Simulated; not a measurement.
# C4H5NS: single points with varied inputs

Aim: run C4H5NS under a spread of inputs, and see what each costs and gives.

Method: the settings change from run to run; program: unnamed code, Gaussian basis.

## Step 1: The relaxed structure

The geometry comes from an earlier relaxation with PBE0-D4 in a triple-zeta def2 set; it is a stationary point, not always the lowest conformer.

SMILES `Cc1cncs1`, 11 atoms, charge 0, spin multiplicity 1.

Atoms are counted from 1 here; the program's logs count them from 0.

Bond lengths: C1–C2 1.487 Å, C1–H7 1.091 Å, C1–H8 1.093 Å, C1–H9 1.093 Å, C2–C3 1.363 Å, C2–S6 1.717 Å, C3–N4 1.364 Å, C3–H10 1.083 Å, N4–C5 1.294 Å, C5–S6 1.718 Å, C5–H11 1.082 Å. Angles: C2–C1–H7 109.5°, C2–C1–H8 111.8°, C2–C1–H9 111.8°, H7–C1–H8 108.0°, H7–C1–H9 108.0°, H8–C1–H9 107.6°, C1–C2–C3 128.6°, C1–C2–S6 123.2°, C3–C2–S6 108.2°, C2–C3–N4 116.8°, C2–C3–H10 123.8°, N4–C3–H10 119.4°, C3–N4–C5 110.3°, N4–C5–S6 114.8°, N4–C5–H11 124.2°, S6–C5–H11 121.0°, C2–S6–C5 89.9°.

Coordinates:

```
C    -0.16239   -0.40149    1.71792
C    -0.10508   -0.03939    0.27664
C     0.94457   -0.14932   -0.58591
N     0.72998    0.25900   -1.86941
C    -0.48337    0.68581   -2.00825
S    -1.43961    0.61719   -0.58208
H     0.80431   -0.79752    2.03302
H    -0.91953   -1.16453    1.91526
H    -0.39275    0.46337    2.34516
H     1.91689   -0.53587   -0.30636
H    -0.89301    1.06274   -2.93601
```

## Step 2: r2SCAN/cc-pVTZ-DK

Options: multiplicity 3, restricted open-shell orbitals, relativity set to scalar, the search for lower states set to light.

in.yaml

```yaml
crystal:
  periodic: [false, false, false]
  atoms:
    - {symbol: C, position_ang: [-0.162393, -0.401491, 1.717924]}
    - {symbol: C, position_ang: [-0.105084, -0.039389, 0.276641]}
    - {symbol: C, position_ang: [0.944566, -0.149318, -0.585912]}
    - {symbol: N, position_ang: [0.729981, 0.258999, -1.869409]}
    - {symbol: C, position_ang: [-0.483366, 0.685809, -2.008248]}
    - {symbol: S, position_ang: [-1.439606, 0.617189, -0.582079]}
    - {symbol: H, position_ang: [0.804309, -0.797521, 2.033025]}
    - {symbol: H, position_ang: [-0.919535, -1.164530, 1.915256]}
    - {symbol: H, position_ang: [-0.392754, 0.463373, 2.345157]}
    - {symbol: H, position_ang: [1.916888, -0.535871, -0.306357]}
    - {symbol: H, position_ang: [-0.893007, 1.062741, -2.936011]}
basis:
  gaussian: {orbitals: cc-pVTZ-DK}
magnetization: {spin_polarized: false, initial_magnetization: 2}
hamiltonian: {xc: {name: r2SCAN}, pseudopotentials: {relativity: scalar}}
scf: {lower_state_search: light}
```

Launch:

```sh
> dft run in.yaml --threads 4 --pin off --events-out ev --progress --plain --max-ram 10444MiB
```

Standard output:

```text
Functional definition: r2SCAN
  name "r2SCAN"
  cite "Furness, Kaplan, Ning, Perdew & Sun, J. Phys. Chem. Lett. 11, 8208 (2020) doi:10.1021/acs.jpclett.0c02405"
  cite "Furness, Kaplan, Ning, Perdew & Sun, J. Phys. Chem. Lett. 11, 9248 (2020) doi:10.1021/acs.jpclett.0c03077"
  parent r2scan
  parameter k0 = 0.174
  parameter k1 = 0.065
  parameter a1 = 4.9479
  exchange = r2scan_x(k0 = k0, k1 = k1, a1 = a1)
  correlation = r2scan_c
1408 factors; their error is unknown
mean field evaluation 1: about -16565.2519 eV, gradient 7.8e1 eV
mean field evaluation 2: about -16496.1042 eV, gradient 1.7e2 eV
mean field evaluation 4: about -16573.4480 eV, gradient 4.9e1 eV
mean field evaluation 8: about -16581.2576 eV, gradient 2.8e0 eV
mean field evaluation 16: about -16581.2412 eV, gradient 2.9e-2 eV
mean field evaluation 32: about -16578.7479 eV, gradient 1.5e1 eV
mean field evaluation 64: about -16568.9522 eV, gradient 6.9e1 eV
mean field -16581.24124369 eV, -609.3493765365 hartree, gradient 1.3e-5 eV, S^2 2.000000; 7 other end points of the search recorded, 0 dependent functions left out
reference -16581.24125616 eV, -609.3493769947 hartree; 27, 25 occupied and 227, 229 virtual orbitals, 1408 factors
Total energy: -16581.24125616 eV, -609.3493769947 hartree
Relativity: scalar
```

It took 33 s on 4 threads of Arm Neoverse V1, shared host; peak memory 0.66 GiB.

## Step 3: rPW86-PBE/x2c-TZVPPall

Options: coordinates scaled by 1.05, D4 dispersion, the search for lower states set to light.

in.yaml

```yaml
crystal:
  periodic: [false, false, false]
  atoms:
    - {symbol: C, position_ang: [-0.170513, -0.421565, 1.803821]}
    - {symbol: C, position_ang: [-0.110338, -0.041359, 0.290474]}
    - {symbol: C, position_ang: [0.991794, -0.156784, -0.615207]}
    - {symbol: N, position_ang: [0.766480, 0.271949, -1.962879]}
    - {symbol: C, position_ang: [-0.507534, 0.720100, -2.108660]}
    - {symbol: S, position_ang: [-1.511586, 0.648048, -0.611183]}
    - {symbol: H, position_ang: [0.844524, -0.837397, 2.134677]}
    - {symbol: H, position_ang: [-0.965512, -1.222756, 2.011019]}
    - {symbol: H, position_ang: [-0.412391, 0.486541, 2.462415]}
    - {symbol: H, position_ang: [2.012733, -0.562665, -0.321674]}
    - {symbol: H, position_ang: [-0.937657, 1.115878, -3.082811]}
basis:
  gaussian: {orbitals: x2c-TZVPPall}
hamiltonian: {xc: {name: rPW86-PBE}, dispersion: d4}
scf: {lower_state_search: light}
```

Same command.

Standard output:

```text
Functional definition: rPW86-PBE
  name "rPW86-PBE"
  cite "Murray, Lee & Langreth, J. Chem. Theory Comput. 5, 2754 (2009) doi:10.1021/ct900365q"
  cite "Perdew, Burke & Ernzerhof, Phys. Rev. Lett. 77, 3865 (1996) doi:10.1103/PhysRevLett.77.3865"
  parent pbe
  exchange = rpw86_x
  correlation = pbe_c
1462 factors; their error is unknown
mean field evaluation 1: about -16590.3231 eV, gradient 9.2e1 eV
mean field evaluation 2: about -16430.2406 eV, gradient 2.5e2 eV
mean field evaluation 4: about -16604.0000 eV, gradient 5.8e1 eV
mean field evaluation 8: about -16611.5810 eV, gradient 7.1e-1 eV
mean field evaluation 16: about -16611.5461 eV, gradient 4.5e-3 eV
mean field -16611.54605737 eV, -610.4630578981 hartree, gradient 3.4e-5 eV, S^2 0.000000; 0 other end points of the search recorded, 0 dependent functions left out
reference -16611.54616906 eV, -610.4630620024 hartree; 26, 26 occupied and 241, 241 virtual orbitals, 1462 factors
Total energy: -16611.87063056 eV, -610.4749857426 hartree
Relativity: scalar
```

It took 6.5 s on 4 threads of Arm Neoverse V1, shared host; peak memory 0.6 GiB.

## Step 4: SVWN5/STO-3G

This run has high accuracy.

in.yaml

```yaml
crystal:
  periodic: [false, false, false]
  atoms:
    - {symbol: C, position_ang: [-0.162393, -0.401491, 1.717924]}
    - {symbol: C, position_ang: [-0.105084, -0.039389, 0.276641]}
    - {symbol: C, position_ang: [0.944566, -0.149318, -0.585912]}
    - {symbol: N, position_ang: [0.729981, 0.258999, -1.869409]}
    - {symbol: C, position_ang: [-0.483366, 0.685809, -2.008248]}
    - {symbol: S, position_ang: [-1.439606, 0.617189, -0.582079]}
    - {symbol: H, position_ang: [0.804309, -0.797521, 2.033025]}
    - {symbol: H, position_ang: [-0.919535, -1.164530, 1.915256]}
    - {symbol: H, position_ang: [-0.392754, 0.463373, 2.345157]}
    - {symbol: H, position_ang: [1.916888, -0.535871, -0.306357]}
    - {symbol: H, position_ang: [-0.893007, 1.062741, -2.936011]}
basis:
  gaussian: {orbitals: STO-3G}
hamiltonian: {xc: {name: SVWN5}}
accuracy: high
output: {forces: true}
```

Same command.

Standard output, shortened:

```text
Functional definition: SVWN5
  name "SVWN5"
  cite "Dirac, Proc. Camb. Phil. Soc. 26, 376 (1930) doi:10.1017/S0305004100016108"
  cite "Slater, Phys. Rev. 81, 385 (1951) doi:10.1103/PhysRev.81.385"
  cite "Vosko, Wilk & Nusair, Can. J. Phys. 58, 1200 (1980) doi:10.1139/p80-159"
[...]
848 factors; integrals over basis functions are off by at most 4.3e-9 eV
[...]
mean field -16274.87332863 eV, -598.0905633218 hartree, gradient 1.3e-8 eV, S^2 0.000000; 0 other end points of the search recorded, 0 dependent functions left out
[...]
reference -16274.87333105 eV, -598.0905634108 hartree; 26, 26 occupied and 13, 13 virtual orbitals, 848 factors
Total energy: -16274.87333105 eV, -598.0905634108 hartree
Atom 0 at    -0.162393    -0.401491     1.717924 Å, force     0.039019    -0.060984     0.183203 eV/Å
Atom 1 at    -0.105084    -0.039389     0.276641 Å, force    -0.178881    -0.006794     0.246709 eV/Å
Atom 2 at     0.944566    -0.149318    -0.585912 Å, force     0.859315    -0.619811     1.305121 eV/Å
Atom 3 at     0.729981     0.258999    -1.869409 Å, force     2.879930    -0.334757    -2.250305 eV/Å
Atom 4 at    -0.483366     0.685809    -2.008248 Å, force    -1.795840     0.655234    -0.283486 eV/Å
Atom 5 at    -1.439606     0.617189    -0.582079 Å, force    -2.049695     0.468957     0.714386 eV/Å
Atom 6 at     0.804309    -0.797521     2.033025 Å, force     0.388587    -0.153205     0.104889 eV/Å
Atom 7 at    -0.919535    -1.164530     1.915256 Å, force    -0.348160    -0.330242     0.093066 eV/Å
Atom 8 at    -0.392754     0.463373     2.345157 Å, force    -0.117539     0.381771     0.281039 eV/Å
Atom 9 at     1.916888    -0.535871    -0.306357 Å, force     0.623372    -0.255960     0.207748 eV/Å
Atom 10 at    -0.893007     1.062741    -2.936011 Å, force    -0.300109     0.255790    -0.602369 eV/Å
Dipole moment:    -0.354061     0.011047     0.389815 e Å
```

It took 1.2 s on 4 threads of Arm Neoverse V1, shared host; peak memory 0.6 GiB.

Largest force 3.670 eV/Å, dipole 2.53 D.

## Step 5: RPA/aug-pcseg-2

Options: charge +1, multiplicity 2, high accuracy.

in.yaml, as its differences from that of step 4:

```diff
@@ -15,5 +15,7 @@
 basis:
-  gaussian: {orbitals: STO-3G}
-hamiltonian: {xc: {name: SVWN5}}
+  gaussian: {orbitals: aug-pcseg-2}
+total_charge: 1
+magnetization: {spin_polarized: true, initial_magnetization: 1}
+hamiltonian: {xc: {name: HF}}
+correlation: {method: rpa}
 accuracy: high
-output: {forces: true}
```

Same command.

Standard output:

```text
Functional definition: HF
  name "HF"
  cite "Fock, Z. Phys. 61, 126 (1930) doi:10.1007/BF01340294"
  parent pbe
  exchange = exact_x
  correlation = 0
5872 factors; integrals over basis functions are off by at most 3.8e-9 eV
mean field evaluation 1: about -16486.5608 eV, gradient 3.7e1 eV
mean field evaluation 2: about -16486.5640 eV, gradient 3.7e1 eV
mean field evaluation 4: about -16493.6232 eV, gradient 4.7e0 eV
mean field evaluation 8: about -16493.9703 eV, gradient 4.9e-1 eV
mean field evaluation 16: about -16493.9853 eV, gradient 8.5e-8 eV
mean field evaluation 32: about -16493.9837 eV, gradient 2.3e-1 eV
mean field -16493.98531278 eV, -606.1427802199 hartree, gradient 8.5e-8 eV, S^2 0.837048; 3 other end points of the search recorded, 0 dependent functions left out
10 core orbitals not correlated: weight in the atoms' cores, before any rotation towards them, 1.000 or more for the frozen orbitals, at most 0.000 for the correlated occupied ones
reference -16493.98531278 eV, -606.1427802199 hartree; 16, 15 occupied and 369, 370 virtual orbitals, 5872 factors
Total energy: -16524.51756469 eV, -607.2648197822 hartree
```

Run time: 4.3 min. Hardware: 4 threads of Arm Neoverse V1, shared host; peak memory 5.7 GiB.

⟨S²⟩ 0.837.

## Step 6: B2PLYP/STO-3G

Options: atoms shaken by 0.08 Å.

in.yaml

```yaml
crystal:
  periodic: [false, false, false]
  atoms:
    - {symbol: C, position_ang: [-0.102560, -0.378248, 1.651062]}
    - {symbol: C, position_ang: [-0.183059, -0.049549, 0.222166]}
    - {symbol: C, position_ang: [0.914118, -0.178577, -0.626806]}
    - {symbol: N, position_ang: [0.803943, 0.201365, -1.847794]}
    - {symbol: C, position_ang: [-0.559461, 0.769824, -2.079892]}
    - {symbol: S, position_ang: [-1.398985, 0.673015, -0.580891]}
    - {symbol: H, position_ang: [0.791574, -0.751667, 1.917274]}
    - {symbol: H, position_ang: [-1.048222, -1.149982, 1.817985]}
    - {symbol: H, position_ang: [-0.518142, 0.540871, 2.315558]}
    - {symbol: H, position_ang: [1.975083, -0.609952, -0.206264]}
    - {symbol: H, position_ang: [-0.929094, 0.980902, -2.944234]}
basis:
  gaussian: {orbitals: STO-3G}
hamiltonian: {xc: {name: B2PLYP}}
```

The command is unchanged.

Standard output, shortened:

```text
Functional definition: B2PLYP
  name "B2PLYP"
  cite "Grimme, J. Chem. Phys. 124, 034108 (2006) doi:10.1063/1.2148954"
  cite "Becke, Phys. Rev. A 38, 3098 (1988) doi:10.1103/PhysRevA.38.3098"
  cite "Lee, Yang & Parr, Phys. Rev. B 37, 785 (1988) doi:10.1103/PhysRevB.37.785"
[...]
519 factors; integrals over basis functions are off by at most 4.5e-5 eV
[...]
mean field -16344.05117056 eV, -600.6328021222 hartree, gradient 2.5e-6 eV, S^2 0.000000; 0 other end points of the search recorded, 0 dependent functions left out; unrestricted orbitals would lower it
10 core orbitals not correlated: weight in the atoms' cores, before any rotation towards them, 1.000 or more for the frozen orbitals, at most 0.000 for the correlated occupied ones
reference -16344.05129178 eV, -600.6328065770 hartree; 16, 16 occupied and 13, 13 virtual orbitals, 519 factors
second order -12.23370540 eV of doubles, -0.00000000 eV of singles
Total energy: -16347.35439223 eV, -600.7541932798 hartree
```

It took 0.75 s on 4 threads of Arm Neoverse V1, shared host; peak memory 0.6 GiB.

## Step 7: wB97/pcseg-2

Options: the search for lower states set to light.

in.yaml

```yaml
crystal:
  periodic: [false, false, false]
  atoms:
    - {symbol: C, position_ang: [-0.162393, -0.401491, 1.717924]}
    - {symbol: C, position_ang: [-0.105084, -0.039389, 0.276641]}
    - {symbol: C, position_ang: [0.944566, -0.149318, -0.585912]}
    - {symbol: N, position_ang: [0.729981, 0.258999, -1.869409]}
    - {symbol: C, position_ang: [-0.483366, 0.685809, -2.008248]}
    - {symbol: S, position_ang: [-1.439606, 0.617189, -0.582079]}
    - {symbol: H, position_ang: [0.804309, -0.797521, 2.033025]}
    - {symbol: H, position_ang: [-0.919535, -1.164530, 1.915256]}
    - {symbol: H, position_ang: [-0.392754, 0.463373, 2.345157]}
    - {symbol: H, position_ang: [1.916888, -0.535871, -0.306357]}
    - {symbol: H, position_ang: [-0.893007, 1.062741, -2.936011]}
basis:
  gaussian: {orbitals: pcseg-2}
hamiltonian: {xc: {name: wB97}}
scf: {lower_state_search: light}
output: {forces: true}
```

Same command.

Standard output, shortened:

```text
Functional definition: wB97
  name "wB97"
  cite "Chai & Head-Gordon, J. Chem. Phys. 128, 084106 (2008) doi:10.1063/1.2834918"
  cite "Becke, J. Chem. Phys. 107, 8554 (1997) doi:10.1063/1.475007"
[...]
  # The coefficients of nought are those of the uniform gas.
[...]
      + integral(e_c_pw_opposite_spin*poly(b97_u_opposite, 1, cos1, cos2, cos3, cos4))
1302 factors; their error is unknown
404 factors; integrals over basis functions are off by at most 2.9e-5 eV
[...]
mean field -16555.84566377 eV, -608.4161061882 hartree, gradient 6.2e-5 eV, S^2 0.000000; 0 other end points of the search recorded, 0 dependent functions left out
[...]
reference -16555.84565173 eV, -608.4161057458 hartree; 26, 26 occupied and 228, 228 virtual orbitals, 1302 factors
Total energy: -16555.84565173 eV, -608.4161057458 hartree
Atom 0 at    -0.162393    -0.401491     1.717924 Å, force    -0.021891    -0.078411     0.324871 eV/Å
Atom 1 at    -0.105084    -0.039389     0.276641 Å, force     0.097388     0.087109    -0.444492 eV/Å
Atom 2 at     0.944566    -0.149318    -0.585912 Å, force    -0.082722    -0.106890     0.512527 eV/Å
Atom 3 at     0.729981     0.258999    -1.869409 Å, force    -0.137881     0.143421    -0.387617 eV/Å
Atom 4 at    -0.483366     0.685809    -2.008248 Å, force    -0.045364    -0.028469     0.176381 eV/Å
Atom 5 at    -1.439606     0.617189    -0.582079 Å, force     0.145764    -0.024885    -0.092129 eV/Å
Atom 6 at     0.804309    -0.797521     2.033025 Å, force    -0.027654     0.010308    -0.004813 eV/Å
Atom 7 at    -0.919535    -1.164530     1.915256 Å, force     0.034459     0.029654    -0.027389 eV/Å
Atom 8 at    -0.392754     0.463373     2.345157 Å, force     0.015876    -0.027914    -0.042803 eV/Å
Atom 9 at     1.916888    -0.535871    -0.306357 Å, force     0.008134    -0.004361     0.004253 eV/Å
Atom 10 at    -0.893007     1.062741    -2.936011 Å, force     0.013892     0.000437    -0.018789 eV/Å
Dipole moment:    -0.216467    -0.030827     0.380619 e Å
```

It took 9 s on 4 threads of Arm Neoverse V1, shared host; peak memory 0.6 GiB.

Largest force 0.530 eV/Å, dipole 2.11 D.

## Step 8: PBE/x2c-TZVPPall

This run has D3(BJ) dispersion.

in.yaml, as its differences from that of step 7:

```diff
@@ -15,5 +15,3 @@
 basis:
-  gaussian: {orbitals: pcseg-2}
-hamiltonian: {xc: {name: wB97}}
-scf: {lower_state_search: light}
-output: {forces: true}
+  gaussian: {orbitals: x2c-TZVPPall}
+hamiltonian: {xc: {name: PBE}, dispersion: d3bj}
```

The command is unchanged.

Standard output:

```text
Functional definition: PBE
  name "PBE"
  cite "Perdew, Burke & Ernzerhof, Phys. Rev. Lett. 77, 3865 (1996) doi:10.1103/PhysRevLett.77.3865"
  parent pbe
  parameter kappa = 0.804
  parameter beta = 0.06672455060314922
  exchange = pbe_x(kappa = kappa, mu = beta*pi^2/3)
  correlation = pbe_c(beta = beta)
1462 factors; their error is unknown
mean field evaluation 1: about -16555.6395 eV, gradient 9.5e1 eV
mean field evaluation 2: about -16404.7397 eV, gradient 2.5e2 eV
mean field evaluation 4: about -16572.2873 eV, gradient 4.9e1 eV
mean field evaluation 8: about -16577.6438 eV, gradient 5.5e-1 eV
mean field evaluation 16: about -16577.6084 eV, gradient 3.3e-3 eV
mean field -16577.60838957 eV, -609.2158716100 hartree, gradient 7.7e-5 eV, S^2 0.000000; 0 other end points of the search recorded, 0 dependent functions left out
reference -16577.60843025 eV, -609.2158731052 hartree; 26, 26 occupied and 241, 241 virtual orbitals, 1462 factors
Total energy: -16577.89705340 eV, -609.2264798103 hartree
Relativity: scalar
```

Run time: 2.8 s. Hardware: 4 threads of Arm Neoverse V1, shared host; peak memory 0.6 GiB.

## Step 9: HSE06/def2-TZVP

This run has charge +1, multiplicity 2, restricted open-shell orbitals, density fitting with def2-universal-jkfit, a grid of angular degree 23.

in.yaml, as its differences from that of step 8:

```diff
@@ -15,3 +15,5 @@
 basis:
-  gaussian: {orbitals: x2c-TZVPPall}
-hamiltonian: {xc: {name: PBE}, dispersion: d3bj}
+  gaussian: {orbitals: def2-TZVP, fitting: {mean_field: def2-universal-jkfit}, final_grid: {core_spheres: 8, valence_spheres: 7, degree: 23}}
+total_charge: 1
+magnetization: {spin_polarized: false, initial_magnetization: 1}
+hamiltonian: {xc: {name: HSE06}}
```

Same command.

Standard output, shortened:

```text
Functional definition: HSE06
  name "HSE06"
  cite "Heyd, Scuseria & Ernzerhof, J. Chem. Phys. 118, 8207 (2003) doi:10.1063/1.1564060"
  cite "Krukau, Vydrov, Izmaylov & Scuseria, J. Chem. Phys. 125, 224106 (2006) doi:10.1063/1.2404663"
  cite "Heyd & Scuseria, J. Chem. Phys. 120, 7274 (2004) doi:10.1063/1.1668634"
  cite "Ernzerhof & Perdew, J. Chem. Phys. 109, 3313 (1998) doi:10.1063/1.476928"
  cite "Perdew, Burke & Ernzerhof, Phys. Rev. Lett. 77, 3865 (1996) doi:10.1103/PhysRevLett.77.3865"
  parent pbe
[...]
  # The whole range is PBE's own exchange, as in plane waves. The composition of these papers is wPBEh.
[...]
595 factors; integrals over basis functions are off by at most 4.0e-1 eV
595 factors; integrals over basis functions are off by at most 1.8e-7 eV
[...]
mean field -16537.02179255 eV, -607.7243416803 hartree, gradient 1.3e-5 eV, S^2 0.750000; 5 other end points of the search recorded, 0 dependent functions left out
reference -16537.02183408 eV, -607.7243432063 hartree; 26, 25 occupied and 196, 197 virtual orbitals, 595 factors
Total energy: -16537.02183408 eV, -607.7243432063 hartree
```

Run time: 15 s. Hardware: 4 threads of Arm Neoverse V1, shared host; peak memory 0.88 GiB.

## Step 10: wB97X/6-31G

This run has charge -1, multiplicity 2.

in.yaml, as its differences from that of step 9:

```diff
@@ -15,5 +15,5 @@
 basis:
-  gaussian: {orbitals: def2-TZVP, fitting: {mean_field: def2-universal-jkfit}, final_grid: {core_spheres: 8, valence_spheres: 7, degree: 23}}
-total_charge: 1
-magnetization: {spin_polarized: false, initial_magnetization: 1}
-hamiltonian: {xc: {name: HSE06}}
+  gaussian: {orbitals: 6-31G}
+total_charge: -1
+magnetization: {spin_polarized: true, initial_magnetization: 1}
+hamiltonian: {xc: {name: wB97X}}
```

The command is unchanged.

Standard output, shortened:

```text
Functional definition: wB97X
  name "wB97X"
  cite "Chai & Head-Gordon, J. Chem. Phys. 128, 084106 (2008) doi:10.1063/1.2834918"
  cite "Becke, J. Chem. Phys. 107, 8554 (1997) doi:10.1063/1.475007"
[...]
  # The coefficients of nought are those of the uniform gas.
[...]
      + exact_x_lr(omega)
[...]
      + integral(e_c_pw_opposite_spin*poly(b97_u_opposite, 1, cos1, cos2, cos3, cos4))
940 factors; integrals over basis functions are off by at most 2.3e-4 eV
305 factors; integrals over basis functions are off by at most 3.9e-6 eV
[...]
mean field -16547.81966128 eV, -608.1211560369 hartree, gradient 2.7e-5 eV, S^2 0.771383; 0 other end points of the search recorded, 0 dependent functions left out
reference -16547.81963903 eV, -608.1211552195 hartree; 27, 26 occupied and 41, 42 virtual orbitals, 940 factors
Total energy: -16547.81963903 eV, -608.1211552195 hartree
```

Run time: 4.8 s. Hardware: 4 threads of Arm Neoverse V1, shared host; peak memory 0.6 GiB.

⟨S²⟩ 0.771.

## Step 11: The runs in one table

```tsv
level	charge	multiplicity	geometry	functions	energy (eV)	time
r2SCAN/cc-pVTZ-DK	0	3	relaxed	254	-16581.241	33 s
rPW86-PBE/x2c-TZVPPall	0	1	scaled	267	-16611.871	6.5 s
SVWN5/STO-3G	0	1	relaxed	39	-16274.873	1.2 s
RPA/aug-pcseg-2	1	2	relaxed	395	-16524.518	4.3 min
B2PLYP/STO-3G	0	1	shaken	39	-16347.354	0.75 s
wB97/pcseg-2	0	1	relaxed	254	-16555.846	9 s
PBE/x2c-TZVPPall	0	1	relaxed	267	-16577.897	2.8 s
HSE06/def2-TZVP	1	2	relaxed	222	-16537.022	15 s
wB97X/6-31G	-1	2	relaxed	68	-16547.820	4.8 s
```

## Step 12: Summary of results

```
                                         quantity                     value
                                             runs                         9
                                         quickest     B2PLYP/STO-3G, 0.75 s
                                          slowest  RPA/aug-pcseg-2, 4.3 min
spread of total energies, same state and geometry                  303.0 eV
                  dipole, same state and geometry            2.11 to 2.53 D
```

What this shows: Run time spans a factor of 347, from B2PLYP/STO-3G to RPA/aug-pcseg-2. The jobs differ in tasks and options as well as level. Total energies at one charge and spin differ by 303 eV between levels, so only differences within one level mean anything. Some of these runs are scalar-relativistic and others not, which shifts the totals of all-electron atoms past neon by eV; core potentials, where a basis has them, take the core out of the total altogether. At the PBE0-D4/def2-TZVP geometry and in the same state, runs without warnings or point charges leave forces up to 3.67 eV/Å (SVWN5/STO-3G).
